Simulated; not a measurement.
# C5H7N: one molecule under many settings

How do the results and run time of C5H7N respond when the settings are drawn wide?

Program: an electronic-structure code, Gaussian basis. Level of theory: the settings change from run to run. These are calculated values, not measurements.

## (1) The relaxed structure

The geometry comes from an earlier relaxation with PBE0-D4 in a triple-zeta def2 set; it is a stationary point, not always the lowest conformer.

SMILES `Cc1cc[nH]c1`, 13 atoms, charge 0, spin multiplicity 1.

Atoms are counted from 1 here; the program's logs count them from 0.

Bond lengths: C1–C2 1.490 Å, C1–H7 1.094 Å, C1–H8 1.094 Å, C1–H9 1.092 Å, C2–C3 1.421 Å, C2–C6 1.373 Å, C3–C4 1.371 Å, C3–H10 1.080 Å, C4–N5 1.361 Å, C4–H11 1.078 Å, N5–C6 1.366 Å, N5–H12 1.003 Å, C6–H13 1.079 Å. Angles: C2–C1–H7 111.6°, C2–C1–H8 111.5°, C2–C1–H9 111.1°, H7–C1–H8 107.2°, H7–C1–H9 107.6°, H8–C1–H9 107.6°, C1–C2–C3 127.0°, C1–C2–C6 126.6°, C3–C2–C6 106.5°, C2–C3–C4 107.8°, C2–C3–H10 126.5°, C4–C3–H10 125.7°, C3–C4–N5 107.7°, C3–C4–H11 130.9°, N5–C4–H11 121.4°, C4–N5–C6 109.7°, C4–N5–H12 125.2°, C6–N5–H12 125.1° and more.

As a file:

```tsv
atom	x (Å)	y (Å)	z (Å)
C1	-0.45489	-0.68261	1.76228
C2	-0.10663	-0.15853	0.41183
C3	0.54815	-0.86218	-0.63475
C4	0.67101	-0.00955	-1.70078
N5	0.11762	1.18188	-1.34325
C6	-0.35773	1.10375	-0.06526
H7	0.43552	-1.00405	2.31051
H8	-1.12359	-1.54595	1.69800
H9	-0.95557	0.07948	2.36274
H10	0.89115	-1.88537	-0.60419
H11	1.10541	-0.15705	-2.67642
H12	0.06596	1.99386	-1.92932
H13	-0.83642	1.94634	0.40860
```

## (2) rPW86-PBE/def2-SVP

Set apart from the defaults: density fitting with def2-universal-jkfit.

Contents of in.yaml:

```yaml
crystal:
  periodic: [false, false, false]
  atoms:
    - {symbol: C, position_ang: [-0.454894, -0.682612, 1.762278]}
    - {symbol: C, position_ang: [-0.106634, -0.158528, 0.411832]}
    - {symbol: C, position_ang: [0.548152, -0.862178, -0.634751]}
    - {symbol: C, position_ang: [0.671011, -0.009551, -1.700779]}
    - {symbol: N, position_ang: [0.117623, 1.181878, -1.343245]}
    - {symbol: C, position_ang: [-0.357731, 1.103752, -0.065264]}
    - {symbol: H, position_ang: [0.435518, -1.004048, 2.310505]}
    - {symbol: H, position_ang: [-1.123587, -1.545951, 1.698002]}
    - {symbol: H, position_ang: [-0.955566, 0.079477, 2.362737]}
    - {symbol: H, position_ang: [0.891153, -1.885372, -0.604186]}
    - {symbol: H, position_ang: [1.105410, -0.157048, -2.676421]}
    - {symbol: H, position_ang: [0.065962, 1.993857, -1.929321]}
    - {symbol: H, position_ang: [-0.836418, 1.946337, 0.408603]}
basis:
  gaussian: {orbitals: def2-SVP, fitting: {mean_field: def2-universal-jkfit}}
hamiltonian: {xc: {name: rPW86-PBE}}
```

The run is started by

```sh
$ dft run in.yaml --threads 4 --pin off --events-out ev --progress --plain --max-ram 10444MiB
```

Output:

```text
Functional definition: rPW86-PBE
  name "rPW86-PBE"
  cite "Murray, Lee & Langreth, J. Chem. Theory Comput. 5, 2754 (2009) doi:10.1021/ct900365q"
  cite "Perdew, Burke & Ernzerhof, Phys. Rev. Lett. 77, 3865 (1996) doi:10.1103/PhysRevLett.77.3865"
  parent pbe
  exchange = rpw86_x
  correlation = pbe_c
578 factors; integrals over basis functions are off by at most 2.4e-1 eV
mean field evaluation 1: about -6785.6423 eV, gradient 7.0e1 eV
mean field evaluation 2: about -6768.9400 eV, gradient 1.1e2 eV
mean field evaluation 4: about -6798.7093 eV, gradient 1.2e1 eV
mean field evaluation 8: about -6799.0714 eV, gradient 2.6e-1 eV
mean field evaluation 16: about -6799.0715 eV, gradient 1.3e-4 eV
mean field -6799.07154734 eV, -249.8612707884 hartree, gradient 4.8e-5 eV, S^2 0.000000; 0 other end points of the search recorded, 0 dependent functions left out
reference -6799.07164912 eV, -249.8612745289 hartree; 22, 22 occupied and 97, 97 virtual orbitals, 578 factors
Total energy: -6799.07164912 eV, -249.8612745289 hartree
```

Run time: 2.3 s. Hardware: 4 threads of Arm Neoverse V1, shared host; peak memory 0.51 GiB.

## (3) PBEsol/def2-TZVPD

This run has atoms shaken by 0.15 Å.

Contents of in.yaml:

```yaml
crystal:
  periodic: [false, false, false]
  atoms:
    - {symbol: C, position_ang: [-0.447221, -0.313338, 1.740498]}
    - {symbol: C, position_ang: [-0.218885, -0.006174, 0.248214]}
    - {symbol: C, position_ang: [0.601464, -1.227640, -0.749542]}
    - {symbol: C, position_ang: [0.626370, 0.059232, -1.811767]}
    - {symbol: N, position_ang: [-0.063993, 1.052109, -1.416439]}
    - {symbol: C, position_ang: [-0.228559, 0.943082, -0.398181]}
    - {symbol: H, position_ang: [0.579406, -1.023109, 2.353405]}
    - {symbol: H, position_ang: [-1.061798, -1.743088, 1.679797]}
    - {symbol: H, position_ang: [-1.107469, 0.304636, 2.285636]}
    - {symbol: H, position_ang: [0.815770, -1.920055, -0.510238]}
    - {symbol: H, position_ang: [1.045933, -0.234554, -2.736894]}
    - {symbol: H, position_ang: [0.103365, 1.883452, -1.905212]}
    - {symbol: H, position_ang: [-0.961242, 2.039656, 0.255005]}
basis:
  gaussian: {orbitals: def2-TZVPD}
hamiltonian: {xc: {name: PBEsol}}
output: {forces: true}
```

Launched as before.

Output (excerpt; [...] marks lines left out):

```text
Functional definition: PBEsol
  name "PBEsol"
  cite "Perdew et al., Phys. Rev. Lett. 100, 136406 (2008) doi:10.1103/PhysRevLett.100.136406"
  cite "Perdew, Burke & Ernzerhof, Phys. Rev. Lett. 77, 3865 (1996) doi:10.1103/PhysRevLett.77.3865"
  parent pbesol
[...]
1406 factors; their error is unknown
[...]
mean field -6735.69800239 eV, -247.5323359677 hartree, gradient 1.5e-5 eV, S^2 0.000000; 0 other end points of the search recorded, 0 dependent functions left out
[...]
reference -6735.69805616 eV, -247.5323379437 hartree; 22, 22 occupied and 263, 263 virtual orbitals, 1406 factors
Total energy: -6735.69805616 eV, -247.5323379437 hartree
Atom 0 at    -0.447221    -0.313338     1.740498 Å, force     2.255099    -7.344617    -1.822500 eV/Å
Atom 1 at    -0.218885    -0.006174     0.248214 Å, force     3.159778   -19.984134    12.546370 eV/Å
[...]
Atom 3 at     0.626370     0.059232    -1.811767 Å, force     4.128806   -12.599706    -0.891255 eV/Å
Atom 4 at    -0.063993     1.052109    -1.416439 Å, force     6.635034     6.091327   -36.224468 eV/Å
Atom 5 at    -0.228559     0.943082    -0.398181 Å, force   -12.760117    15.239357    32.461280 eV/Å
Atom 6 at     0.579406    -1.023109     2.353405 Å, force    -2.789940     3.073468    -1.601063 eV/Å
Atom 7 at    -1.061798    -1.743088     1.679797 Å, force     0.860714     3.833347     0.234630 eV/Å
Atom 8 at    -1.107469     0.304636     2.285636 Å, force    -0.641628     0.803893     1.113263 eV/Å
Atom 9 at     0.815770    -1.920055    -0.510238 Å, force     9.337554   -28.910415     9.253037 eV/Å
Atom 10 at     1.045933    -0.234554    -2.736894 Å, force     0.181576     0.768698    -1.547054 eV/Å
Atom 11 at     0.103365     1.883452    -1.905212 Å, force    -0.115843     1.964060    -1.298476 eV/Å
Atom 12 at    -0.961242     2.039656     0.255005 Å, force     1.919784    -2.471143    -1.569670 eV/Å
Dipole moment:     0.062200     0.455294    -0.330023 e Å
```

It took 3.6 s on 4 threads of Arm Neoverse V1, shared host; peak memory 0.51 GiB.

Largest force 42.717 eV/Å, dipole 2.72 D.

## (4) PBE/aug-cc-pVDZ

Set apart from the defaults: D4 dispersion.

Contents of in.yaml:

```yaml
crystal:
  periodic: [false, false, false]
  atoms:
    - {symbol: C, position_ang: [-0.454894, -0.682612, 1.762278]}
    - {symbol: C, position_ang: [-0.106634, -0.158528, 0.411832]}
    - {symbol: C, position_ang: [0.548152, -0.862178, -0.634751]}
    - {symbol: C, position_ang: [0.671011, -0.009551, -1.700779]}
    - {symbol: N, position_ang: [0.117623, 1.181878, -1.343245]}
    - {symbol: C, position_ang: [-0.357731, 1.103752, -0.065264]}
    - {symbol: H, position_ang: [0.435518, -1.004048, 2.310505]}
    - {symbol: H, position_ang: [-1.123587, -1.545951, 1.698002]}
    - {symbol: H, position_ang: [-0.955566, 0.079477, 2.362737]}
    - {symbol: H, position_ang: [0.891153, -1.885372, -0.604186]}
    - {symbol: H, position_ang: [1.105410, -0.157048, -2.676421]}
    - {symbol: H, position_ang: [0.065962, 1.993857, -1.929321]}
    - {symbol: H, position_ang: [-0.836418, 1.946337, 0.408603]}
basis:
  gaussian: {orbitals: aug-cc-pVDZ}
hamiltonian: {xc: {name: PBE}, dispersion: d4}
```

Same command.

Output:

```text
Functional definition: PBE
  name "PBE"
  cite "Perdew, Burke & Ernzerhof, Phys. Rev. Lett. 77, 3865 (1996) doi:10.1103/PhysRevLett.77.3865"
  parent pbe
  parameter kappa = 0.804
  parameter beta = 0.06672455060314922
  exchange = pbe_x(kappa = kappa, mu = beta*pi^2/3)
  correlation = pbe_c(beta = beta)
1826 factors; their error is unknown
mean field evaluation 1: about -6761.6040 eV, gradient 8.6e1 eV
mean field evaluation 2: about -6655.3934 eV, gradient 2.0e2 eV
mean field evaluation 4: about -6779.0380 eV, gradient 2.8e1 eV
mean field evaluation 8: about -6780.9688 eV, gradient 3.1e-1 eV
mean field evaluation 16: about -6780.9152 eV, gradient 3.3e-4 eV
mean field -6780.91523452 eV, -249.1940385991 hartree, gradient 2.7e-5 eV, S^2 0.000000; 0 other end points of the search recorded, 0 dependent functions left out
reference -6780.91533880 eV, -249.1940424313 hartree; 22, 22 occupied and 179, 179 virtual orbitals, 1826 factors
Total energy: -6781.20238264 eV, -249.2045910980 hartree
```

It took 2.8 s on 4 threads of Arm Neoverse V1, shared host; peak memory 0.51 GiB.

## (5) B3LYP/def2-TZVP

Options: D3(BJ) with three-body dispersion, high accuracy.

Edit in.yaml of step 4 so:

```diff
@@ -17,3 +17,5 @@
 basis:
-  gaussian: {orbitals: aug-cc-pVDZ}
-hamiltonian: {xc: {name: PBE}, dispersion: d4}
+  gaussian: {orbitals: def2-TZVP}
+hamiltonian: {xc: {name: B3LYP}, dispersion: d3bjatm}
+accuracy: high
+output: {forces: true}
```

The command is unchanged.

Output (excerpt; [...] marks lines left out):

```text
Functional definition: B3LYP
  name "B3LYP"
  cite "Stephens, Devlin, Chabalowski & Frisch, J. Phys. Chem. 98, 11623 (1994) doi:10.1021/j100096a001"
  cite "Becke, Phys. Rev. A 38, 3098 (1988) doi:10.1103/PhysRevA.38.3098"
  cite "Lee, Yang & Parr, Phys. Rev. B 37, 785 (1988) doi:10.1103/PhysRevB.37.785"
  cite "Vosko, Wilk & Nusair, Can. J. Phys. 58, 1200 (1980) doi:10.1139/p80-159"
[...]
4248 factors; integrals over basis functions are off by at most 1.8e-8 eV
[...]
mean field -6791.54360117 eV, -249.5846238692 hartree, gradient 3.5e-8 eV, S^2 0.000000; 0 other end points of the search recorded, 0 dependent functions left out
[...]
reference -6791.54364738 eV, -249.5846255676 hartree; 22, 22 occupied and 206, 206 virtual orbitals, 4248 factors
Total energy: -6792.03377046 eV, -249.6026372584 hartree
[...]
Atom 3 at     0.671011    -0.009551    -1.700779 Å, force     0.199634    -0.201693    -0.324973 eV/Å
Atom 4 at     0.117623     1.181878    -1.343245 Å, force    -0.019817     0.286945    -0.214008 eV/Å
Atom 5 at    -0.357731     1.103752    -0.065264 Å, force    -0.195586     0.231682     0.306618 eV/Å
Atom 6 at     0.435518    -1.004048     2.310505 Å, force    -0.025510     0.003229    -0.006529 eV/Å
Atom 7 at    -1.123587    -1.545951     1.698002 Å, force     0.015932     0.017300     0.010856 eV/Å
Atom 8 at    -0.955566     0.079477     2.362737 Å, force     0.011834    -0.023904    -0.009876 eV/Å
Atom 9 at     0.891153    -1.885372    -0.604186 Å, force    -0.019470     0.050807     0.004713 eV/Å
Atom 10 at     1.105410    -0.157048    -2.676421 Å, force    -0.023435     0.005925     0.054353 eV/Å
Atom 11 at     0.065962     1.993857    -1.929321 Å, force    -0.001839     0.024801    -0.018826 eV/Å
Atom 12 at    -0.836418     1.946337     0.408603 Å, force     0.026977    -0.049888    -0.022784 eV/Å
Dipole moment:    -0.024779     0.296030    -0.198476 e Å
```

Wall time 19 s (4 threads of Arm Neoverse V1, shared host); peak memory 1.6 GiB.

Largest force 0.431 eV/Å, dipole 1.72 D.

## (6) r2SCAN50/def2-TZVPP

Options: atoms shaken by 0.15 Å, D3(BJ) with three-body dispersion.

Contents of in.yaml:

```yaml
crystal:
  periodic: [false, false, false]
  atoms:
    - {symbol: C, position_ang: [-0.403447, -0.749191, 1.971757]}
    - {symbol: C, position_ang: [-0.150784, -0.160729, 0.398530]}
    - {symbol: C, position_ang: [0.648812, -0.802853, -0.500474]}
    - {symbol: C, position_ang: [0.360012, -0.110120, -1.455883]}
    - {symbol: N, position_ang: [0.140129, 1.084610, -0.909089]}
    - {symbol: C, position_ang: [-0.400391, 1.258598, -0.098031]}
    - {symbol: H, position_ang: [0.242611, -1.006221, 2.245197]}
    - {symbol: H, position_ang: [-1.324215, -1.545303, 1.759235]}
    - {symbol: H, position_ang: [-0.870545, 0.023268, 2.217758]}
    - {symbol: H, position_ang: [0.872537, -2.028394, -0.726356]}
    - {symbol: H, position_ang: [1.093257, -0.163420, -2.698747]}
    - {symbol: H, position_ang: [-0.082860, 2.033323, -1.975047]}
    - {symbol: H, position_ang: [-0.474265, 1.919737, 0.385484]}
basis:
  gaussian: {orbitals: def2-TZVPP}
hamiltonian: {xc: {name: r2SCAN50}, dispersion: d3bjatm}
output: {forces: true}
```

Same command.

Output (excerpt; [...] marks lines left out):

```text
Functional definition: r2SCAN50
  name "r2SCAN50"
  cite "Bursch, Neugebauer, Ehlert & Grimme, J. Chem. Phys. 156, 134105 (2022) doi:10.1063/5.0086040"
  cite "Furness, Kaplan, Ning, Perdew & Sun, J. Phys. Chem. Lett. 11, 8208 (2020) doi:10.1021/acs.jpclett.0c02405"
  cite "Furness, Kaplan, Ning, Perdew & Sun, J. Phys. Chem. Lett. 11, 9248 (2020) doi:10.1021/acs.jpclett.0c03077"
  parent r2scan
[...]
1687 factors; their error is unknown
[...]
mean field -6763.70235771 eV, -248.5614770436 hartree, gradient 5.5e-5 eV, S^2 0.000000; 0 other end points of the search recorded, 0 dependent functions left out
[...]
reference -6763.70236529 eV, -248.5614773223 hartree; 22, 22 occupied and 262, 262 virtual orbitals, 1687 factors
Total energy: -6763.80329598 eV, -248.5651864569 hartree
Atom 0 at    -0.403447    -0.749191     1.971757 Å, force   -29.281588     5.849510   -20.454756 eV/Å
[...]
Atom 3 at     0.360012    -0.110120    -1.455883 Å, force     5.651795     6.029291   -15.889250 eV/Å
Atom 4 at     0.140129     1.084610    -0.909089 Å, force    22.171599     0.816140   -50.088953 eV/Å
Atom 5 at    -0.400391     1.258598    -0.098031 Å, force   -20.418507   -13.003630    32.164729 eV/Å
Atom 6 at     0.242611    -1.006221     2.245197 Å, force    29.339148   -11.747541    13.315228 eV/Å
Atom 7 at    -1.324215    -1.545303     1.759235 Å, force     3.037661     1.731654     0.996287 eV/Å
Atom 8 at    -0.870545     0.023268     2.217758 Å, force    -3.290838     6.081675     3.890240 eV/Å
Atom 9 at     0.872537    -2.028394    -0.726356 Å, force    -0.472677     4.098251     1.667260 eV/Å
Atom 10 at     1.093257    -0.163420    -2.698747 Å, force    -2.679821     0.460473     4.177774 eV/Å
Atom 11 at    -0.082860     2.033323    -1.975047 Å, force     1.061832    -2.623447     2.790351 eV/Å
Atom 12 at    -0.474265     1.919737     0.385484 Å, force    -3.110907    16.167942    11.700245 eV/Å
Dipole moment:    -0.001093     0.264451     0.008343 e Å
```

It took 8.5 s on 4 threads of Arm Neoverse V1, shared host; peak memory 0.96 GiB.

Largest force 54.783 eV/Å, dipole 1.27 D.

## (7) PBE/def2-mTZVP

This run has D3(BJ) dispersion, relativity set to scalar.

Contents of in.yaml:

```yaml
crystal:
  periodic: [false, false, false]
  atoms:
    - {symbol: C, position_ang: [-0.454894, -0.682612, 1.762278]}
    - {symbol: C, position_ang: [-0.106634, -0.158528, 0.411832]}
    - {symbol: C, position_ang: [0.548152, -0.862178, -0.634751]}
    - {symbol: C, position_ang: [0.671011, -0.009551, -1.700779]}
    - {symbol: N, position_ang: [0.117623, 1.181878, -1.343245]}
    - {symbol: C, position_ang: [-0.357731, 1.103752, -0.065264]}
    - {symbol: H, position_ang: [0.435518, -1.004048, 2.310505]}
    - {symbol: H, position_ang: [-1.123587, -1.545951, 1.698002]}
    - {symbol: H, position_ang: [-0.955566, 0.079477, 2.362737]}
    - {symbol: H, position_ang: [0.891153, -1.885372, -0.604186]}
    - {symbol: H, position_ang: [1.105410, -0.157048, -2.676421]}
    - {symbol: H, position_ang: [0.065962, 1.993857, -1.929321]}
    - {symbol: H, position_ang: [-0.836418, 1.946337, 0.408603]}
basis:
  gaussian: {orbitals: def2-mTZVP}
hamiltonian: {xc: {name: PBE}, dispersion: d3bj, pseudopotentials: {relativity: scalar}}
```

Launched as before.

Output:

```text
Functional definition: PBE
  name "PBE"
  cite "Perdew, Burke & Ernzerhof, Phys. Rev. Lett. 77, 3865 (1996) doi:10.1103/PhysRevLett.77.3865"
  parent pbe
  parameter kappa = 0.804
  parameter beta = 0.06672455060314922
  exchange = pbe_x(kappa = kappa, mu = beta*pi^2/3)
  correlation = pbe_c(beta = beta)
1366 factors; their error is unknown
mean field evaluation 1: about -6767.6714 eV, gradient 8.4e1 eV
mean field evaluation 2: about -6734.2145 eV, gradient 1.4e2 eV
mean field evaluation 4: about -6783.8027 eV, gradient 1.9e1 eV
mean field evaluation 8: about -6784.6758 eV, gradient 1.5e-1 eV
mean field evaluation 16: about -6784.6216 eV, gradient 8.0e-4 eV
mean field -6784.62158067 eV, -249.3302443079 hartree, gradient 1.6e-5 eV, S^2 0.000000; 0 other end points of the search recorded, 0 dependent functions left out
reference -6784.62162629 eV, -249.3302459845 hartree; 22, 22 occupied and 113, 113 virtual orbitals, 1366 factors
Total energy: -6784.91066165 eV, -249.3408678382 hartree
Relativity: scalar
```

Wall time 1.2 s (4 threads of Arm Neoverse V1, shared host); peak memory 0.51 GiB.

## (8) wB97X/pcseg-2

This run has atoms shaken by 0.08 Å, high accuracy, the search for lower states set to off.

Contents of in.yaml:

```yaml
crystal:
  periodic: [false, false, false]
  atoms:
    - {symbol: C, position_ang: [-0.474092, -0.616002, 1.880317]}
    - {symbol: C, position_ang: [-0.126442, -0.092339, 0.409949]}
    - {symbol: C, position_ang: [0.567953, -0.777120, -0.600699]}
    - {symbol: C, position_ang: [0.676353, -0.025583, -1.708542]}
    - {symbol: N, position_ang: [0.199486, 1.135596, -1.330159]}
    - {symbol: C, position_ang: [-0.369427, 1.191355, 0.057010]}
    - {symbol: H, position_ang: [0.479217, -1.050343, 2.336810]}
    - {symbol: H, position_ang: [-1.088504, -1.459033, 1.690112]}
    - {symbol: H, position_ang: [-1.008868, 0.158993, 2.387669]}
    - {symbol: H, position_ang: [0.882023, -1.984001, -0.610874]}
    - {symbol: H, position_ang: [1.120444, -0.203925, -2.687470]}
    - {symbol: H, position_ang: [0.127614, 2.048539, -1.926126]}
    - {symbol: H, position_ang: [-0.767625, 1.801901, 0.446595]}
basis:
  gaussian: {orbitals: pcseg-2}
hamiltonian: {xc: {name: wB97X}}
accuracy: high
scf: {lower_state_search: off}
output: {forces: true}
```

Same command.

Output (excerpt; [...] marks lines left out):

```text
Functional definition: wB97X
  name "wB97X"
  cite "Chai & Head-Gordon, J. Chem. Phys. 128, 084106 (2008) doi:10.1063/1.2834918"
  cite "Becke, J. Chem. Phys. 107, 8554 (1997) doi:10.1063/1.475007"
[...]
  # The coefficients of nought are those of the uniform gas.
[...]
      + exact_x_lr(omega)
[...]
      + integral(e_c_pw_opposite_spin*poly(b97_u_opposite, 1, cos1, cos2, cos3, cos4))
[...]
5140 factors; integrals over basis functions are off by at most 2.6e-8 eV
521 factors; integrals over basis functions are off by at most 2.7e-9 eV
[...]
mean field -6785.95076673 eV, -249.3790909948 hartree, gradient 5.4e-8 eV, S^2 0.000000; 0 other end points of the search recorded, 0 dependent functions left out
[...]
reference -6785.95076234 eV, -249.3790908333 hartree; 22, 22 occupied and 256, 256 virtual orbitals, 5140 factors
Total energy: -6785.95076234 eV, -249.3790908333 hartree
[...]
Atom 5 at    -0.369427     1.191355     0.057010 Å, force    11.563549   -16.966965   -13.442409 eV/Å
Atom 6 at     0.479217    -1.050343     2.336810 Å, force    -1.379281     1.128324    -0.150998 eV/Å
Atom 7 at    -1.088504    -1.459033     1.690112 Å, force    -0.944569    -0.824158     0.307730 eV/Å
Atom 8 at    -1.008868     0.158993     2.387669 Å, force     0.048774     0.223453     0.748151 eV/Å
Atom 9 at     0.882023    -1.984001    -0.610874 Å, force    -0.945133     3.661905     0.343120 eV/Å
Atom 10 at     1.120444    -0.203925    -2.687470 Å, force    -0.234204     0.082494     0.456363 eV/Å
Atom 11 at     0.127614     2.048539    -1.926126 Å, force     0.371007    -2.864914     1.361048 eV/Å
Atom 12 at    -0.767625     1.801901     0.446595 Å, force    -9.343849    15.252675     8.737480 eV/Å
Dipole moment:    -0.042276     0.284466    -0.234367 e Å
Checks for a lower state left out: stability, starts, cluster_reference, orbital_swaps, neighbouring_geometries, increment
```

Run time: 38 s. Hardware: 4 threads of Arm Neoverse V1, shared host; peak memory 2.6 GiB.

Largest force 24.542 eV/Å, dipole 1.78 D.

(Continued in part 2 of 2.)
